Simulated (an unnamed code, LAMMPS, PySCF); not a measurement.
# Bulk modulus B0 of rock-salt MgO: levels of theory against measurement

Reference value: 170 GPa (measured, 0 K value with the zero-point phonon effect removed; as tabulated in Mejia-Rodriguez and Trickey (2018), arXiv:1807.09216).

```tsv
level (code)	value (GPa)	cell (Å³/atom)
ionic model pedone2006 (rigid ions, LAMMPS)	168	9.53
PBE (unnamed code)	149	9.62
Hartree–Fock (unnamed code)	182	9.15
MP2 (PySCF)	152 ± 5	9.57
CCSD (PySCF)	?	9.43
```

Task: Some entries are withheld; supply them.

Result: 
- CCSD (PySCF), value (GPa): 160 ± 5

Errors against the reference: ionic model pedone2006 -1.2 %, PBE -12.4 %, Hartree–Fock +7.1 %, MP2 -10.6 %, CCSD -5.9 %.

Closest of the ranked levels: ionic model pedone2006 (-1.2 %). Farthest by the printed values: PBE (-12.4 %), though MP2 (-10.6 %) can't be told apart from it within its bar. Within 15 %: ionic model pedone2006, PBE, Hartree–Fock, MP2, CCSD.

A ± on a computed value is a rough bar: the spread of its extrapolation, a floor set from checks against published values, or a statistical error. Each level is taken at its own relaxed cell. Cutoffs and k meshes differ between the levels. The unnamed code's density-functional and Hartree–Fock values are scalar-relativistic unless marked +SOC, with PAW data made under PBE.

Empirical potentials (ionic model pedone2006) are fitted to chosen data: where that held the value shown, agreement is built in, and what lay outside the fit can be far off.

Differences are worked out from the printed values.

The unnamed code is an electronic-structure program.
